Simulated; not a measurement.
Chalcopyrite AgGaSe2, treated with r²SCAN+SOC (PAW).

Numerical settings: plane-wave cutoff 560 eV, 8×8×8 k mesh, Fermi–Dirac smearing 0.01 eV, PAW data made under PBE.

Cell (measured lattice):

```xyz
8
Lattice="2.9960 -2.9960 5.4415 -2.9960 2.9960 5.4415 -2.9960 -2.9960 -5.4415" Properties=species:S:1:pos:R:3 pbc="T T T"
Ga     0.0000     0.0000     5.4415
Ga    -2.9960     0.0000     2.7207
Ag     0.0000     0.0000     0.0000
Ag     0.0000    -2.9960     2.7208
Se    -1.2685    -1.4980     6.8019
Se    -1.4980     1.2685     4.0811
Se    -1.7275    -1.4980     1.3604
Se    -1.4980    -4.2646    -1.3604
```

Question: Estimate the band gap and smallest direct gap on the k points sampled that the calculation returns.

Answer: 
- band gap: 0.97 eV
- smallest direct gap on the k points sampled: 0.98 eV

Measured, for comparison: band gap 1.83 eV (temperature not stated, not corrected to a static lattice, direct or pseudo-direct at Γ; as tabulated in Ghosh et al. (2024), arXiv:2401.16805). Computed (rounded) less measured: band gap -0.86 eV.

Note: cell and atoms aren't relaxed at this level (largest force component 0.37 eV/Å, pressure 1.4 GPa).

Computed values are for the static lattice.

Cost on a shared machine: around 30 core-minutes (rough).
